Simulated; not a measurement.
## Formation enthalpy of some intermetallic compounds

Method: PBE-D4 in the unnamed code (PAW). References are measured values at room or unstated temperature, uncorrected unless marked, so that the deviations hold thermal and zero-point effects besides the level's error. The table is a random draw of 14 from 17 solids with such references.

Values in eV/atom.

```json
[
 {"solid": "A15 Nb3Sn (cubic form, which distorts at low temperature)", "reference": "-0.158", "PBE-D4": "-0.216", "deviation (eV/atom)": "-0.058"},
 {"solid": "CsCl-type AuZn (cubic form, which distorts at low temperature)", "reference": "-0.235", "PBE-D4": "-0.234", "deviation (eV/atom)": "+0.001"},
 {"solid": "L1₂ (Cu3Au-type) Ni3Al", "reference": "-0.420", "PBE-D4": "-0.452", "deviation (eV/atom)": "-0.032"},
 {"solid": "L1₀ (CuAu-type) FePt", "reference": "-0.238", "PBE-D4": "-0.202", "deviation (eV/atom)": "+0.036"},
 {"solid": "TiAl3 (I4/mmm, No. 139)", "reference": "-0.379", "PBE-D4": "-0.412", "deviation (eV/atom)": "-0.033"},
 {"solid": "L1₀ (CuAu-type) TiAl", "reference": "-0.38", "PBE-D4": "-0.415", "deviation (eV/atom)": "-0.035"},
 {"solid": "CsCl-type NiAl", "reference": "-0.640", "PBE-D4": "-0.689", "deviation (eV/atom)": "-0.049"},
 {"solid": "CsCl-type TiCo", "reference": "-0.428", "PBE-D4": "-0.376", "deviation (eV/atom)": "+0.052"},
 {"solid": "CsCl-type RuAl", "reference": "-0.644", "PBE-D4": "-0.676", "deviation (eV/atom)": "-0.032"},
 {"solid": "antifluorite Mg2Ge", "reference": "-0.398", "PBE-D4": "-0.329", "deviation (eV/atom)": "+0.069"},
 {"solid": "L1₂ (Cu3Au-type) Al3Sc", "reference": "-0.451", "PBE-D4": "-0.468", "deviation (eV/atom)": "-0.017"},
 {"solid": "CsCl-type FeAl", "reference": "-0.260", "PBE-D4": "-0.355", "deviation (eV/atom)": "-0.095"},
 {"solid": "L1₀ (CuAu-type) CuAu", "reference": "-0.093", "PBE-D4": "-0.026", "deviation (eV/atom)": "+0.067"},
 {"solid": "ZrAl3 (I4/mmm, No. 139)", "reference": "-0.502", "PBE-D4": "-0.490", "deviation (eV/atom)": "+0.012"}
]
```

Over these 14 solids the mean deviation is -0.008 eV/atom, the mean absolute deviation 0.042 eV/atom (median 0.035 eV/atom), and the worst case CsCl-type FeAl at -0.095 eV/atom; the value is below the reference in 8 of 14 cases. Over all 17, from unrounded values, the mean deviation is -0.008 eV/atom and the mean absolute deviation 0.046 eV/atom (median 0.037 eV/atom).

Spin–orbit coupling is left out, also for the solids with elements from indium on (A15 Nb3Sn, CsCl-type AuZn, L1₀ (CuAu-type) FePt, L1₀ (CuAu-type) CuAu); its size isn't shown.

Formation is from the elements' reference phases, gases as molecules.

Differences are worked out from the printed values.

The solid named is at each level's own relaxed cell; a reference phase can be a single point on another level's cell. Caveats: a distance lies near a switch of the dispersion term, which can move the cell (antifluorite Mg2Ge); symmetry holds this phase in the static calculation, where it need not be a minimum (A15 Nb3Sn, CsCl-type AuZn). The unnamed code's density-functional and Hartree–Fock values are scalar-relativistic unless marked +SOC, with PAW data made under PBE.

Run without spin polarisation: A15 Nb3Sn, TiAl3, ZrAl3.

Density-functional runs with spin start from parallel moments for L1₂ (Cu3Au-type) Ni3Al, parallel moments for L1₀ (CuAu-type) FePt. CsCl-type FeAl is taken without magnetic moments, as in experiment; PBE is known to favour a ferromagnetic state there, which would lie lower and so further from the reference.

Not in this set, of the intermetallic compounds with a reference value in our tables and a result at some level: 151 for no value at PBE-D4 (not run, a failed fit, an unstable or unbound cell, or a value held back for tests); 67 for a reference of another kind, counted apart; 1 for a run that ended without the magnetic order (PBE-D4). These can be a level's best or worst cases. At least 23 more with a reference value are held back for tests. Solids without a released value at any level aren't counted. Sums of energies from LAMMPS, tight-binding programs and other DFT programs aren't taken. Layered and molecular crystals are counted apart.

References as tabulated in Wang et al. (2021), doi:10.1038/s41598-021-94550-5; Nepal et al. (2020), arXiv:2007.11150; Zope and Mishin (2003), arXiv:cond-mat/0306298; Nepal et al. (2019), arXiv:1905.09348.

The unnamed code is a first-principles code.
